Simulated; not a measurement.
Sc: computed property card

Sc:
```yaml
crystal:
  lattice:
    - [3.31915, 0.00000, 0.00000]
    - [-1.65958, 2.87447, 0.00000]
    - [0.00000, 0.00000, 5.17217]
  atoms:
    - { symbol: Sc, position: [0.33333, 0.66667, 0.75000] }
    - { symbol: Sc, position: [0.66667, 0.33333, 0.25000] }
```

Space group P6_3/mmc (No. 194), hcp (Mg type); conventional cell a = b = 3.319 Å, c = 5.172 Å, α = β = 90.00°, γ = 120.00°.

Method: plane-wave PAW r²SCAN+D4. The cell and atoms are relaxed at this level. Other levels are named where they apply.

Cell and energy:

| Quantity | Value |
|---|---|
| Volume per atom | 24.67 Å³ |
| Density | 3.03 g/cm³ |

Electronic structure:

| Property | Result |
|---|---|
| Electronic character | metallic (no gap) |
| Density of states at the Fermi level | 2.1 states/eV per atom (mean over ±0.08 eV) |

Mechanics:

| Property | Result |
|---|---|
| Bulk modulus (Birch–Murnaghan fit) | 55.7 GPa |
| Pressure derivative B′ | 3.1 |
| Elastic constants (relaxed ions, GPa) | C11 = 99.1, C12 = 45.1, C13 = 29.7, C33 = 98.1, C44 = 28.0 |
| Mechanical stability | stable (all eigenvalues of C positive) |
| Hill bulk and shear moduli | 56.0 and 29.2 GPa |
| Young's modulus | 74.6 GPa |
| Poisson's ratio | 0.28 |
| Debye temperature from the elastic constants | 354 K |

Measured values beside these (the calculation is for a static lattice, so differences also hold thermal and zero-point effects unless the basis says static lattice):

```tsv
quantity	measured	r²SCAN+D4	basis and source
V (Å³/atom)	24.77	24.67	static lattice; 0 K; as given in K. Lejaeghere, V. Van Speybroeck, G. Van Oost et al., Critical reviews in solid state and materials sciences (2013), arXiv:1204.2733
B₀ (GPa)	55.6	55.7	static lattice; 0 K; zero-point energy and finite temperature contributions removed; sources disagree; as given in Vázquez-Parga, Fernández-Martínez, Viñes, J. Chem. Theory Comput. (2023), doi:10.1021/acs.jctc.3c00612
C11 (GPa)	99.0	99.1	temperature not stated; as given in Michael J. Mehl, Dimitrios A. Papaconstantopoulos, Physical review. B, Condensed matter (1996), arXiv:mtrl-th/9602003
C13 (GPa)	29.0	29.7	temperature not stated; as given in Michael J. Mehl, Dimitrios A. Papaconstantopoulos, Physical review. B, Condensed matter (1996), arXiv:mtrl-th/9602003
C33 (GPa)	107	98.1	temperature not stated; as given in Michael J. Mehl, Dimitrios A. Papaconstantopoulos, Physical review. B, Condensed matter (1996), arXiv:mtrl-th/9602003
C44 (GPa)	28.0	28.0	temperature not stated; as given in Michael J. Mehl, Dimitrios A. Papaconstantopoulos, Physical review. B, Condensed matter (1996), arXiv:mtrl-th/9602003
```

The cell was relaxed with r²SCAN+D4 under the symmetry of its start. No spin polarisation was allowed. The pairwise dispersion correction was not fitted to metals. As this level gives no gap, shear constants depend on the k-mesh and smearing (Fermi–Dirac, 0.1 eV here). Axis ratios of metals converge slowly with the k-mesh, so a and c are less sure than the volume. On the denser mesh and wider smearing of the elastic run this cell carries a stress of 0.4 GPa.

Potentials: the later of the program's two PAW sets.
